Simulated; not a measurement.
# Chalcopyrite AgGaSe₂

Level of theory: RPBE (PAW).

Numerical settings: plane-wave cutoff 520 eV, 8×8×8 k mesh, Fermi–Dirac smearing 0.01 eV, no spin polarisation, scalar-relativistic PAW data made under PBE.

Cell (relaxed at this level):

```cif
data_Ag4Ga4Se8
_chemical_formula_sum 'Ga4 Ag4 Se8'
_space_group_name_H-M_alt 'I-42d'
_space_group_IT_number 122
_space_group_name_Hall 'I -4 2bw'
_cell_length_a 6.14588
_cell_length_b 6.14588
_cell_length_c 11.37984
_cell_angle_alpha 90.000
_cell_angle_beta 90.000
_cell_angle_gamma 90.000
loop_
_atom_site_label
_atom_site_type_symbol
_atom_site_symmetry_multiplicity
_atom_site_Wyckoff_symbol
_atom_site_fract_x
_atom_site_fract_y
_atom_site_fract_z
_atom_site_occupancy
Ga1 Ga 4 b 0.00000 0.00000 0.50000 1
Ag1 Ag 4 a 0.00000 0.00000 0.00000 1
Se1 Se 8 d 0.28188 0.25000 0.12500 1
```
(The calculation used a cell of 8 atoms; values per cell refer to that cell.)

For chalcopyrite AgGaSe₂, the bulk modulus B0 comes out as 42.6 GPa and the band gap is 0.28 eV. The pressure derivative B′ of the bulk modulus comes out as 5.0.

Measured, for comparison: band gap 1.83 eV (temperature not stated, no zero-point or thermal correction, direct or pseudo-direct at Γ; as tabulated in Ghosh et al. (2024), arXiv:2401.16805).

Note: the cell is over a tenth larger than the published one: the level's own overestimate first of all, though another phase or state, or a fault of the published cell, is possible; the bulk modulus comes from volumes at which shape and atoms were relaxed.

Spin–orbit coupling is not included.

The computed numbers hold no vibrational or temperature effects.

Cost on a shared machine: roughly 60 core-minutes.
